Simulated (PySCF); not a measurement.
# CHF₂ radical: electronic structure in real space, part 2 of 3

Aim: take CHF₂ radical and see where an electron leaves and enters, analyse its density (charges, bond critical points, surface potential) and measure its response to a uniform field.

PySCF 2.14.0; Gaussian basis, gas phase. The steps go on from the part before.

**4. Density, bond paths and surface potential (CAM-B3LYP/6-31+g*)**

Contents of input.py:

```python
import numpy as np
from pyscf import gto, scf, dft
from pyscf.scf import atom_ks, atom_hf
from scipy.linalg import block_diag

def solve(mol, dm0=None, hcore=None):
    mf = (dft.UKS if mol.spin else dft.RKS)(mol, xc='camb3lyp')
    mf.grids.level = 3
    mf = mf.density_fit(auxbasis='def2-universal-jkfit')
    mf.conv_tol, mf.max_cycle = 1e-8, 80
    if hcore is not None:
        mf.get_hcore = lambda *args: hcore
    mf.kernel(dm0)
    if not mf.converged:
        mf = mf.newton().run(mf.mo_coeff, mf.mo_occ, max_cycle=30)
    assert mf.converged, 'SCF not converged'
    return mf

mol = gto.M(atom='''
F     -1.09583    -0.24269     0.02568
C      0.00000     0.48603    -0.13519
F      1.09584    -0.24266     0.02569
H     -0.00015     1.45201     0.34878
''', basis='6-31+g*', charge=0, spin=1, verbose=4)
mf = solve(mol)
mf.analyze()
# spherically averaged free atoms, for the promolecule
atm = atom_ks.get_atm_nrks(mol, xc='camb3lyp')
pro = block_diag(*[(atm[a[0]][2] * atm[a[0]][3]) @ atm[a[0]][2].T for a in mol._atom])
np.savez('result.npz', e=mf.e_tot, c=mf.mo_coeff, occ=mf.mo_occ, eps=mf.mo_energy, pro=pro, dip=mf.dip_moment(verbose=0), s2=mf.spin_square()[0])
```

On the command line:

```
$ OMP_NUM_THREADS=1 python input.py
```

Log:

```text
[ENV] PYSCF_TMPDIR <dir>
[ENV] PYSCF_MAX_MEMORY 1650
[INPUT] verbose = 4
[INPUT] num. atoms = 4
[INPUT] num. electrons = 25
[INPUT] charge = 0
[INPUT] spin (= nelec alpha-beta = 2S) = 1
[INPUT] symmetry False subgroup None
[INPUT] Mole.unit = angstrom
[INPUT] Symbol           X                Y                Z      unit          X                Y                Z       unit  Magmom
[INPUT]  1 F     -1.095830000000  -0.242690000000   0.025680000000 AA   -2.070818579082  -0.458617633171   0.048528166879 Bohr   0.0
[INPUT]  2 C      0.000000000000   0.486030000000  -0.135190000000 AA    0.000000000000   0.918463588322  -0.255472074780 Bohr   0.0
[INPUT]  3 F      1.095840000000  -0.242660000000   0.025690000000 AA    2.070837476343  -0.458560941387   0.048547064140 Bohr   0.0
[INPUT]  4 H     -0.000150000000   1.452010000000   0.348780000000 AA   -0.000283458919   2.743901230130   0.659098677726 Bohr   0.0

nuclear repulsion = 70.2634634883993
number of shells = 26
number of NR pGTOs = 97
number of NR cGTOs = 56
basis = 6-31+g*
ecp = {}

******** <class 'pyscf.df.df_jk.DFUKS'> ********
method = DFUKS
initial guess = minao
damping factor = 0
level_shift factor = 0
DIIS = <class 'pyscf.scf.diis.CDIIS'>
diis_start_cycle = 1
diis_space = 8
diis_damp = 0
SCF conv_tol = 1e-08
SCF conv_tol_grad = None
SCF max_cycles = 80
direct_scf = False
number electrons alpha = 13  beta = 12
XC library pyscf.dft.libxc version 7.0.0
    S. Lehtola, C. Steigemann, M. J.T. Oliveira, and M. A.L. Marques.,  SoftwareX 7, 1–5 (2018)
XC functionals = camb3lyp
    T. Yanai, D. P. Tew, and N. C. Handy.,  Chem. Phys. Lett. 393, 51 (2004)
radial grids:
    Treutler-Ahlrichs [JCP 102, 346 (1995); DOI:10.1063/1.469408] (M4) radial grids

becke partition: Becke, JCP 88, 2547 (1988); DOI:10.1063/1.454033
pruning grids: <function nwchem_prune at 0x745a4078b600>
grids dens level: 3
symmetrized grids: False
atomic radii adjust function: <function treutler_atomic_radii_adjust at 0x745a4078bba0>
small_rho_cutoff = 0
Set gradient conv threshold to 0.0001
tot grids = 52456
******** <class 'pyscf.df.df.DF'> ********
auxbasis = def2-universal-jkfit
******** <class 'pyscf.df.df.DF'> ********
auxbasis = auxmol.basis = def2-universal-jkfit
init E= -238.544087885305
[... the frontier-level lines of each cycle are left out ...]


cycle= 1 E= -238.19238988108  delta_E= 0.352  |g|= 0.413  |ddm|= 1.32
cycle= 2 E= -238.172291922577  delta_E= 0.0201  |g|= 0.522  |ddm|= 0.534
cycle= 3 E= -238.260103478322  delta_E= -0.0878  |g|= 0.0379  |ddm|= 0.273
cycle= 4 E= -238.260739578544  delta_E= -0.000636  |g|= 0.011  |ddm|= 0.0333
cycle= 5 E= -238.260859025569  delta_E= -0.000119  |g|= 0.003  |ddm|= 0.02
cycle= 6 E= -238.260872565791  delta_E= -1.35e-05  |g|= 0.000897  |ddm|= 0.00688
cycle= 7 E= -238.260874045798  delta_E= -1.48e-06  |g|= 0.000177  |ddm|= 0.00284
cycle= 8 E= -238.260874085333  delta_E= -3.95e-08  |g|= 4.54e-05  |ddm|= 0.000395
cycle= 9 E= -238.260874087804  delta_E= -2.47e-09  |g|= 1.59e-05  |ddm|= 0.000105
Extra cycle  E= -238.260874087875  delta_E= -7.07e-11  |g|= 1.85e-05  |ddm|= 2.74e-05
converged SCF energy = -238.260874087875  <S^2> = 0.75215674  2S+1 = 2.0021556
**** SCF Summaries ****
Total Energy =                        -238.260874087874612
Nuclear Repulsion Energy =              70.263463488399253
One-electron Energy =                 -469.145523103054757
Two-electron Energy =                  160.621185526780891
Two-electron Coulomb Energy =          187.213950639269370
DFT Exchange-Correlation Energy =      -26.592765112488486
**** MO energy ****
                             alpha | beta                alpha | beta
MO #1   energy= -24.828433115255   | -24.8247463837312  occ= 1 | 1
MO #2   energy= -24.8284042770587  | -24.8247178344716  occ= 1 | 1
MO #3   energy= -10.4374184838341  | -10.4219497764287  occ= 1 | 1
MO #4   energy= -1.38392057110038  | -1.37428651570039  occ= 1 | 1
MO #5   energy= -1.32565073327265  | -1.31761152689143  occ= 1 | 1
MO #6   energy= -0.794551828206416 | -0.770080472012532 occ= 1 | 1
MO #7   energy= -0.662444737824216 | -0.651876688381823 occ= 1 | 1
MO #8   energy= -0.656386950836815 | -0.648810535628911 occ= 1 | 1
MO #9   energy= -0.617654342442296 | -0.581387781310068 occ= 1 | 1
MO #10  energy= -0.542073082610627 | -0.51906170040079  occ= 1 | 1
MO #11  energy= -0.51384975250405  | -0.509783671857821 occ= 1 | 1
MO #12  energy= -0.508734345064811 | -0.500311529894259 occ= 1 | 1
MO #13  energy= -0.306703295809528 | -0.0228257250433614 occ= 1 | 0
MO #14  energy= 0.0441241394696674 | 0.0454388214405732 occ= 0 | 0
MO #15  energy= 0.0622663389497289 | 0.0633019628136221 occ= 0 | 0
MO #16  energy= 0.0628944144195039 | 0.0634272028366935 occ= 0 | 0
MO #17  energy= 0.0811639613729076 | 0.0938337154291138 occ= 0 | 0
MO #18  energy= 0.218711521925377  | 0.231877228638809  occ= 0 | 0
MO #19  energy= 0.244015735684533  | 0.25361298842501   occ= 0 | 0
MO #20  energy= 0.25371452943317   | 0.260772896022037  occ= 0 | 0
MO #21  energy= 0.263422427878664  | 0.275054562180006  occ= 0 | 0
MO #22  energy= 0.284380273341172  | 0.287270392547208  occ= 0 | 0
MO #23  energy= 0.285550953159304  | 0.291371441505616  occ= 0 | 0
MO #24  energy= 0.299277948151721  | 0.303608523053348  occ= 0 | 0
MO #25  energy= 0.318834822383971  | 0.321451897567606  occ= 0 | 0
MO #26  energy= 0.365406376566755  | 0.365786286696847  occ= 0 | 0
MO #27  energy= 0.369608892107338  | 0.375628787854981  occ= 0 | 0
MO #28  energy= 0.444138879979324  | 0.445589475805534  occ= 0 | 0
MO #29  energy= 0.647980044602941  | 0.683174461251135  occ= 0 | 0
MO #30  energy= 0.77174628930297   | 0.78093186698768   occ= 0 | 0
MO #31  energy= 0.773987364782802  | 0.798959285827834  occ= 0 | 0
MO #32  energy= 0.938777549146501  | 0.952187558615134  occ= 0 | 0
MO #33  energy= 1.12761157430336   | 1.14714589388516   occ= 0 | 0
MO #34  energy= 1.33715153882091   | 1.35748135429958   occ= 0 | 0
MO #35  energy= 1.36999052409379   | 1.39786847837682   occ= 0 | 0
MO #36  energy= 1.56467032123661   | 1.57509014633053   occ= 0 | 0
MO #37  energy= 1.57319007073662   | 1.57588152829266   occ= 0 | 0
MO #38  energy= 1.60290633784751   | 1.61032885811612   occ= 0 | 0
MO #39  energy= 1.60553265741887   | 1.61409753792527   occ= 0 | 0
MO #40  energy= 1.63992583306666   | 1.64856176885745   occ= 0 | 0
MO #41  energy= 1.66489636933125   | 1.66670930719813   occ= 0 | 0
...
pop of  0 F 3dxy      0.00179 | 0.00177
pop of  0 F 3dyz      0.00033 | 0.00038
pop of  0 F 3dz^2     0.00068 | 0.00065
pop of  0 F 3dxz      0.00062 | 0.00078
pop of  0 F 3dx2-y2    0.00111 | 0.00113
pop of  1 C 1s        0.99994 | 0.99995
pop of  1 C 2s        0.57468 | 0.44942
pop of  1 C 3s        0.00904 | 0.00488
pop of  1 C 4s        0.00044 | 0.00034
pop of  1 C 2px       0.30177 | 0.29498
pop of  1 C 2py       0.44532 | 0.42965
pop of  1 C 2pz       0.88405 | 0.19019
pop of  1 C 3px       0.00899 | 0.00869
pop of  1 C 3py       0.00780 | 0.00709
pop of  1 C 3pz       0.00307 | 0.00109
pop of  1 C 4px       0.00040 | 0.00040
pop of  1 C 4py       0.00029 | 0.00029
pop of  1 C 4pz       0.00036 | 0.00003
pop of  1 C 3dxy      0.00280 | 0.00286
pop of  1 C 3dyz      0.00179 | 0.00190
pop of  1 C 3dz^2     0.00088 | 0.00115
pop of  1 C 3dxz      0.00145 | 0.00168
pop of  1 C 3dx2-y2    0.00252 | 0.00246
pop of  2 F 1s        0.99999 | 0.99999
pop of  2 F 2s        0.91303 | 0.91101
pop of  2 F 3s        0.00295 | 0.00254
pop of  2 F 4s        0.00130 | 0.00075
pop of  2 F 2px       0.83427 | 0.84197
pop of  2 F 2py       0.90792 | 0.90987
pop of  2 F 2pz       0.98824 | 0.90729
pop of  2 F 3px       0.00132 | 0.00110
pop of  2 F 3py       0.00168 | 0.00164
pop of  2 F 3pz       0.00251 | 0.00059
pop of  2 F 4px       0.00045 | 0.00042
pop of  2 F 4py       0.00039 | 0.00037
pop of  2 F 4pz       0.00066 | 0.00046
pop of  2 F 3dxy      0.00179 | 0.00177
pop of  2 F 3dyz      0.00033 | 0.00038
pop of  2 F 3dz^2     0.00068 | 0.00065
pop of  2 F 3dxz      0.00062 | 0.00078
pop of  2 F 3dx2-y2    0.00111 | 0.00113
pop of  3 H 1s        0.42989 | 0.43194
pop of  3 H 2s        0.00603 | 0.00566
In total            13.00000 | 12.00000
 ** Mulliken atomic charges   ( Nelec_alpha | Nelec_beta ) **
charge of  0F =     -0.24191  (     4.65924      4.58267 )
charge of  1C =      0.35735  (     3.24559      2.39706 )
charge of  2F =     -0.24191  (     4.65924      4.58267 )
charge of  3H =      0.12647  (     0.43593      0.43760 )
Dipole moment(X, Y, Z, Debye): -0.00004,  1.52388,  0.44162
Spherically averaged atomic KS for {'F', 'H', 'C'}

******** <class 'pyscf.scf.atom_ks.AtomSphAverageRKS'> ********
method = AtomSphAverageRKS
initial guess = vsap
damping factor = 0
level_shift factor = 0
diis_start_cycle = 1
diis_space = 12
SCF conv_tol = 1e-09
SCF conv_tol_grad = None
SCF max_cycles = 50
direct_scf = True
direct_scf_tol = 1e-13
XC library pyscf.dft.libxc version 7.0.0
    S. Lehtola, C. Steigemann, M. J.T. Oliveira, and M. A.L. Marques.,  SoftwareX 7, 1–5 (2018)
XC functionals = camb3lyp
    T. Yanai, D. P. Tew, and N. C. Handy.,  Chem. Phys. Lett. 393, 51 (2004)
radial grids:
    Treutler-Ahlrichs [JCP 102, 346 (1995); DOI:10.1063/1.469408] (M4) radial grids

becke partition: Becke, JCP 88, 2547 (1988); DOI:10.1063/1.454033
pruning grids: <function nwchem_prune at 0x745a4078b600>
grids dens level: 3
symmetrized grids: False
atomic radii adjust function: <function treutler_atomic_radii_adjust at 0x745a4078bba0>
User specified grid scheme (100, 434)
small_rho_cutoff = 0
Set gradient conv threshold to 3.16228e-05
tot grids = 25232
init E= -29.2933600670642
cycle= 1 E= -29.2945924614593  delta_E= -0.00123  |g|=    0  |ddm|= 0.133
cycle= 2 E= -29.2949698598427  delta_E= -0.000377  |g|=    0  |ddm|= 0.11
cycle= 3 E= -29.2971547592133  delta_E= -0.00218  |g|=    0  |ddm|= 0.0549
cycle= 4 E= -29.2971554936743  delta_E= -7.34e-07  |g|=    0  |ddm|= 0.00453
cycle= 5 E= -29.2971591542644  delta_E= -3.66e-06  |g|=    0  |ddm|= 0.00227
cycle= 6 E= -29.2971591557206  delta_E= -1.46e-09  |g|=    0  |ddm|= 0.000201
cycle= 7 E= -29.297159162902  delta_E= -7.18e-09  |g|=    0  |ddm|= 9.19e-05
cycle= 8 E= -29.2971591629119  delta_E= -9.9e-12  |g|=    0  |ddm|= 2.42e-06
Extra cycle  E= -29.2971591629123  delta_E= -3.69e-13  |g|=    0  |ddm|= 2.69e-06
Atomic HF for atom  F  converged. SCF energy = -29.2971591629123

******** <class 'pyscf.scf.atom_ks.AtomSphAverageRKS'> ********
method = AtomSphAverageRKS
initial guess = vsap
damping factor = 0
level_shift factor = 0
diis_start_cycle = 1
diis_space = 12
SCF conv_tol = 1e-09
SCF conv_tol_grad = None
SCF max_cycles = 50
direct_scf = True
direct_scf_tol = 1e-13
XC library pyscf.dft.libxc version 7.0.0
    S. Lehtola, C. Steigemann, M. J.T. Oliveira, and M. A.L. Marques.,  SoftwareX 7, 1–5 (2018)
XC functionals = camb3lyp
    T. Yanai, D. P. Tew, and N. C. Handy.,  Chem. Phys. Lett. 393, 51 (2004)
radial grids:
    Treutler-Ahlrichs [JCP 102, 346 (1995); DOI:10.1063/1.469408] (M4) radial grids

becke partition: Becke, JCP 88, 2547 (1988); DOI:10.1063/1.454033
pruning grids: <function nwchem_prune at 0x745a4078b600>
grids dens level: 3
symmetrized grids: False
atomic radii adjust function: <function treutler_atomic_radii_adjust at 0x745a4078bba0>
User specified grid scheme (100, 434)
small_rho_cutoff = 0
Set gradient conv threshold to 3.16228e-05
tot grids = 24752
init E= 32.7015614822602
cycle= 1 E= 32.6530901721499  delta_E= -0.0485  |g|=    0  |ddm|= 0.608
cycle= 2 E= 32.6395408573075  delta_E= -0.0135  |g|=    0  |ddm|= 0.395
cycle= 3 E= 32.6282587918448  delta_E= -0.0113  |g|=    0  |ddm|= 0.195
cycle= 4 E= 32.6278235667845  delta_E= -0.000435  |g|=    0  |ddm|= 0.0666
cycle= 5 E= 32.6275282263085  delta_E= -0.000295  |g|=    0  |ddm|= 0.033
cycle= 6 E= 32.6275143912271  delta_E= -1.38e-05  |g|=    0  |ddm|= 0.0117
cycle= 7 E= 32.6275052625259  delta_E= -9.13e-06  |g|=    0  |ddm|= 0.00584
cycle= 8 E= 32.6275048246476  delta_E= -4.38e-07  |g|=    0  |ddm|= 0.00208
cycle= 9 E= 32.6275045370908  delta_E= -2.88e-07  |g|=    0  |ddm|= 0.00104
cycle= 10 E= 32.6275045232446  delta_E= -1.38e-08  |g|=    0  |ddm|= 0.000369
cycle= 11 E= 32.6275045141594  delta_E= -9.09e-09  |g|=    0  |ddm|= 0.000185
cycle= 12 E= 32.6275045137216  delta_E= -4.38e-10  |g|=    0  |ddm|= 6.57e-05
Extra cycle  E= 32.6275045135398  delta_E= -1.82e-10  |g|=    0  |ddm|= 4.23e-05
Atomic HF for atom  C  converged. SCF energy = 32.6275045135398

******** <class 'pyscf.scf.atom_ks.AtomSphAverageRKS'> ********
method = AtomSphAverageRKS
initial guess = vsap
damping factor = 0
level_shift factor = 0
diis_start_cycle = 1
diis_space = 12
SCF conv_tol = 1e-09
SCF conv_tol_grad = None
SCF max_cycles = 50
direct_scf = True
direct_scf_tol = 1e-13
XC library pyscf.dft.libxc version 7.0.0
    S. Lehtola, C. Steigemann, M. J.T. Oliveira, and M. A.L. Marques.,  SoftwareX 7, 1–5 (2018)
XC functionals = camb3lyp
    T. Yanai, D. P. Tew, and N. C. Handy.,  Chem. Phys. Lett. 393, 51 (2004)
radial grids:
    Treutler-Ahlrichs [JCP 102, 346 (1995); DOI:10.1063/1.469408] (M4) radial grids

becke partition: Becke, JCP 88, 2547 (1988); DOI:10.1063/1.454033
pruning grids: <function nwchem_prune at 0x745a4078b600>
grids dens level: 3
symmetrized grids: False
atomic radii adjust function: <function treutler_atomic_radii_adjust at 0x745a4078bba0>
User specified grid scheme (100, 434)
small_rho_cutoff = 0
Set gradient conv threshold to 3.16228e-05
tot grids = 26240
init E= 69.8588981065779
cycle= 1 E= 69.8549432793132  delta_E= -0.00395  |g|=    0  |ddm|= 0.125
cycle= 2 E= 69.8549432544717  delta_E= -2.48e-08  |g|=    0  |ddm|= 0.000309
cycle= 3 E= 69.8549432544685  delta_E= -3.3e-12  |g|=    0  |ddm|= 3.55e-06
Extra cycle  E= 69.8549432544685  delta_E=    0  |g|=    0  |ddm|= 4.08e-08
Atomic HF for atom  H  converged. SCF energy = 69.8549432544685
```

It took 4.3 s on 1 thread of AMD EPYC 7R43 (Zen 3), shared host; peak memory 0.24 GiB.

**5. What the saved matrices give**

Deformation density: the molecule less spherical free atoms.

C2–H4: +0.80 e/Å³ at the bond critical point (bond length 1.08 Å). F1–C2 and C2–F3: +0.04 e/Å³ at the bond critical point (bond length 1.33 Å). In all, 0.9 electrons are displaced relative to the promolecule. A small or negative value marks a very polar bond or one between electron-rich atoms, whose free-atom densities already overlap strongly.

The highest Hirshfeld charge is on C2 (+0.13 e), the lowest on F1 and F3 (−0.10 e).

Topology of the density (QTAIM).

4 nuclei, 3 bond, 0 ring and 0 cage critical points: 4 − 3 + 0 − 0 = 1, as the Poincaré–Hopf relation requires.

```csv
bond,length (Å),ρ (a.u.),∇²ρ (a.u.),ε,H (a.u.)
C2–H4,1.080,0.291,−1.15,0.07,−0.315
F1–C2 (×2),1.326,0.269,+0.27,0.43,−0.384
```

Shared-shell (covalent): ρ = 0.291, ∇²ρ = −1.15, H = −0.315 a.u.

On the 0.001 a.u. surface of the density.

The lowest local ionisation energy is 10.1 eV, 2.0 Å from C2. Further minima include 14.0 eV, 1.4 Å from H4; 15.6 eV, 1.7 Å from F1. For comparison, the highest occupied orbital lies at −8.3 eV.

About 49 Å³; the dipole moment is 1.6 D.

Spin density.

Hirshfeld spin populations: C2 +0.70, F1 and F3 +0.12 and H4 +0.06. ⟨S²⟩ = 0.75, against 0.75 for a pure state.

(Continued in part 3 of 3.)
